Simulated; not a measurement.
According to the unnamed program at the PBEsol level (PAW), HfO₂ in the monoclinic phase (P2_1/c; Hf on 4e, O on 4e, O on 4e) relaxes to a = 5.096 Å, b = 5.177 Å, c = 5.271 Å, β = 99.6°. Against the elements it lies at -3.52 eV/atom, with no fitted shifts.

It is gapped at this level: 3.97 eV (indirect). HSE06 on the same cell gives 5.67 eV. Gap from PBEsol with spin–orbit coupling: 3.96 eV. Electrons at the band edge weigh 0.97, 0.97, 3.4 mₑ (principal values).

The elastic constants imply a Debye temperature near 463 K. Born charges are Hf +5.15, O -2.60 to -2.55 e.

Measured, for comparison: gap (eV) 5.70 [temperature not stated; as given in Kamal Choudhary, Qin Zhang, Andrew C.E. Reid et al., Scientific Data (2018), arXiv:1804.01032] against 3.97 (3.96 with spin–orbit coupling); HSE06 5.67. The calculation is for a static lattice.

The PBEsol relaxation kept the symmetry of its start. No spin polarisation was allowed. The references are the lowest solids computed at this level, not always the standard phases (solids in place of the gases). Spin–orbit coupling is left out wherever it is not named.

Potentials: the later of the program's two PAW sets.
